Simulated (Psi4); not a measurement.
# O2 (oxygen), step by step

We compute a geometry optimisation (UB3LYP-D3(BJ)/cc-pVTZ), then the harmonic vibrations of O2 (oxygen). Input form: an ASE script.

The results are computed with Psi4 1.11.

**The experiment to reproduce.**

Huber and Herzberg, Constants of Diatomic Molecules quotes, for the gas: bond length 1.20752 Å.

How close the calculation comes is told below.

### 1 Starting point

O2: 2 atoms, total charge 0, spin state triplet. SMILES: `O=O`. The coordinates come from a GFN2-xTB relaxation. The run starts from this shape.

Bond lengths: O1–O2 1.210 Å.

### 2 A geometry optimisation at UB3LYP-D3(BJ)/cc-pVTZ (density fitting) (run 1)

Contents of o2.xyz:

```xyz
2
O2
O      0.516930    -0.167240     0.266250
O     -0.516930     0.167240    -0.266250
```

Contents of run.py:

```python
import numpy as np
from ase.calculators.psi4 import Psi4
from ase.io import read
from ase.optimize import BFGS

mol = read('o2.xyz')
calc = Psi4(atoms=mol, method='b3lyp-d3bj2b', basis='cc-pVTZ', memory='1600MB', num_threads=1, charge=0, multiplicity=3, label='psi4-calc', reference='uks')
mol.calc = calc

opt = BFGS(mol)
done = opt.run(fmax=0.01, steps=60)
print('converged:', done)
for s, p in zip(mol.symbols, mol.positions):
    print(f'{s:2s} {p[0]:12.6f} {p[1]:12.6f} {p[2]:12.6f}')
```

Run with:

```console
$ python run.py
```

psi4-calc.dat:

```text
[...]
  Running in c1 symmetry.
[...]
  Nuclear repulsion =   28.084500235141849
[...]
  Multiplicity = 3
[...]
  Nalpha       = 9
  Nbeta        = 7
[...]
    Number of basis functions: 60
[...]
   @DF-UKS iter   1:  -150.36218762242245   -3.49427e-01   4.01563e-03 ADIIS/DIIS
[...]
   @DF-UKS iter   8:  -150.38140271209167   -4.26326e-13   1.21073e-09 DIIS
[...]
   @S^2 Observed:                2.008215029E+00
[...]
    Orbital Energies [Eh]
    ---------------------
    Alpha Occupied:
       1A    -19.290337     2A    -19.290131     3A     -1.310770
       4A     -0.842016     5A     -0.568874     6A     -0.568874
       7A     -0.554377     8A     -0.312893     9A     -0.312893
    Alpha Virtual:
      10A      0.180256    11A      0.493595    12A      0.496359
      13A      0.496359    14A      0.548598    15A      0.612029
      16A      0.612029    17A      0.657374    18A      1.199830
      19A      1.201410    20A      1.201410    21A      1.285267
      22A      1.285267    23A      1.598538    24A      1.598538
      25A      2.082957    26A      2.126527    27A      2.154855
[...]
  @DF-UKS Final Energy:  -150.38140271209167
   => Energetics <=
    Nuclear Repulsion Energy =             28.0845002351418493
    One-Electron Energy =                -262.0101069714482946
    Two-Electron Energy =                  97.3209864956578912
    DFT Exchange-Correlation Energy =     -13.7763269538855671
    Empirical Dispersion Energy =          -0.0004555175575869
    VV10 Nonlocal Energy =                  0.0000000000000000
    Total Energy =                       -150.3814027120916990
[...]
 Multipole Moments:
 ------------------------------------------------------------------------------------
     Multipole            Electronic (a.u.)      Nuclear  (a.u.)        Total (a.u.)
 ------------------------------------------------------------------------------------
 L = 1.  Multiply by 2.5417464519 to convert [e a0] to [Debye]
 Dipole X            :         -0.0000000            0.0000000           -0.0000000
 Dipole Y            :          0.0000000            0.0000000            0.0000000
 Dipole Z            :         -0.0000000            0.0000000           -0.0000000
 Magnitude           :                                                    0.0000000
[...]
  -Total Gradient:
     Atom            X                  Y                   Z
    ------   -----------------  -----------------  -----------------
       1        0.000098084522    -0.000031732838     0.000050519421
       2       -0.000098084522     0.000031732838    -0.000050519420
[...]
```

The script printed:

```text
Step     Time          Energy          fmax
BFGS:    0 hh:mm:ss    -4092.085701        0.326610
BFGS:    1 hh:mm:ss    -4092.085383        0.403613
BFGS:    2 hh:mm:ss    -4092.086400        0.005903
converged: True
O      0.515147    -0.166663     0.265332
O     -0.515147     0.166663    -0.265332
```

Run time: 12 s. Hardware: 1 thread of Intel Xeon Platinum 8375C at 2.90GHz (Ice Lake), shared host; peak memory 0.33 GiB.

Step by step:

| step | energy from the first frame kept (eV) | largest force (eV/Å) |
| --- | --- | --- |
| 0 | 0.0000 | 0.3266 |
| 1 | 0.0003 | 0.4036 |
| 2 | -0.0007 | 0.0059 |

After the run. Bond lengths: O1–O2 1.206 Å.

### 3 The harmonic vibrations at UB3LYP-D3(BJ)/cc-pVTZ (density fitting) (run 2)

Contents of o2.sdf:

```

     RDKit          3D

  2  1  0  0  0  0  0  0  0  0999 V2000
    0.5151   -0.1667    0.2653 O   0  0  0  0  0  0  0  0  0  0  0  0
   -0.5151    0.1667   -0.2653 O   0  0  0  0  0  0  0  0  0  0  0  0
  2  1  2  0
M  END
$$$$
```

Contents of run.py:

```python
import numpy as np
from ase.calculators.psi4 import Psi4
from ase.io import read
from ase.vibrations import Vibrations

atoms = read('o2.sdf')
calc = Psi4(atoms=atoms, method='b3lyp-d3bj2b', basis='cc-pVTZ', memory='1600MB', num_threads=1, charge=0, multiplicity=3, label='psi4-calc', reference='uks')
atoms.calc = calc

vib = Vibrations(atoms, delta=0.01)
vib.run()
vib.summary()
```

Run with:

```console
$ python run.py
```

psi4-calc.dat:

```text
[...]
  Running in c1 symmetry.
[...]
  Nuclear repulsion =   28.188626945686927
[...]
  Multiplicity = 3
[...]
  Nalpha       = 9
  Nbeta        = 7
[...]
    Number of basis functions: 60
[...]
   @DF-UKS iter   1:  -150.36200527606320   -3.39582e-01   4.03668e-03 ADIIS/DIIS
[...]
   @DF-UKS iter   8:  -150.38137502920259   -5.40012e-13   1.31157e-09 DIIS
[...]
   @S^2 Observed:                2.008162243E+00
[...]
    Orbital Energies [Eh]
    ---------------------
    Alpha Occupied:
       1A    -19.289789     2A    -19.289577     3A     -1.314260
       4A     -0.840610     5A     -0.570345     6A     -0.570345
       7A     -0.555018     8A     -0.311412     9A     -0.311412
    Alpha Virtual:
      10A      0.185149    11A      0.495331    12A      0.496004
      13A      0.496004    14A      0.548006    15A      0.612216
      16A      0.612216    17A      0.657029    18A      1.199537
      19A      1.200210    20A      1.200210    21A      1.287764
      22A      1.287764    23A      1.600325    24A      1.600325
      25A      2.087764    26A      2.126764    27A      2.157738
[...]
  @DF-UKS Final Energy:  -150.38137502920259
   => Energetics <=
    Nuclear Repulsion Energy =             28.1886269456869272
    One-Electron Energy =                -262.2096423928347804
    Two-Electron Energy =                  97.4196735892572008
    DFT Exchange-Correlation Energy =     -13.7795776435337860
    Empirical Dispersion Energy =          -0.0004555277781561
    VV10 Nonlocal Energy =                  0.0000000000000000
    Total Energy =                       -150.3813750292025873
[...]
 Multipole Moments:
 ------------------------------------------------------------------------------------
     Multipole            Electronic (a.u.)      Nuclear  (a.u.)        Total (a.u.)
 ------------------------------------------------------------------------------------
 L = 1.  Multiply by 2.5417464519 to convert [e a0] to [Debye]
 Dipole X            :          0.0000000            0.0000000            0.0000000
 Dipole Y            :         -0.0000000            0.0000000           -0.0000000
 Dipole Z            :          0.0000000            0.0000000            0.0000000
 Magnitude           :                                                    0.0000000
[...]
  -Total Gradient:
     Atom            X                  Y                   Z
    ------   -----------------  -----------------  -----------------
       1       -0.005784459474     0.001872004260    -0.002923111629
       2        0.005784459473    -0.001872004260     0.002923111630
[...]
```

On the terminal:

```text
---------------------
  #    meV     cm^-1
---------------------
  0    2.1i     16.5i
  1    0.8i      6.3i
  2    0.0i      0.0i
  3    0.0       0.0
  4    0.0       0.0
  5  201.9    1628.8
---------------------
Zero-point energy: 0.101 eV
```

It took 32 s on 1 thread of Intel Xeon Platinum 8375C at 2.90GHz (Ice Lake), shared host; peak memory 0.43 GiB.

### 4 Outcome

| quantity | value |
| --- | --- |
| run 1, UB3LYP-D3(BJ)/cc-pVTZ: total energy at the end | -150.38140 Eh |
| run 1, UB3LYP-D3(BJ)/cc-pVTZ: dipole moment | 0.00 D |
| run 1, UB3LYP-D3(BJ)/cc-pVTZ: HOMO energy (highest over α and β) | -8.51 eV |
| run 1, UB3LYP-D3(BJ)/cc-pVTZ: LUMO energy (lowest over α and β) | -3.20 eV |
| run 1, UB3LYP-D3(BJ)/cc-pVTZ: bond length | 1.206 Å |
| run 1, UB3LYP-D3(BJ)/cc-pVTZ: dispersion energy | -1.20 kJ/mol |
| run 1, UB3LYP-D3(BJ)/cc-pVTZ: ⟨S²⟩ | 2.008 |

**Reading.** The optimisation (run 1, UB3LYP-D3(BJ)/cc-pVTZ) took 2 steps and changed the energy by -0.001 eV. Experiment gives 1.208 Å for the bond length (Huber and Herzberg, Constants of Diatomic Molecules), so the computed value is 0.002 Å (0.1 %) too low.
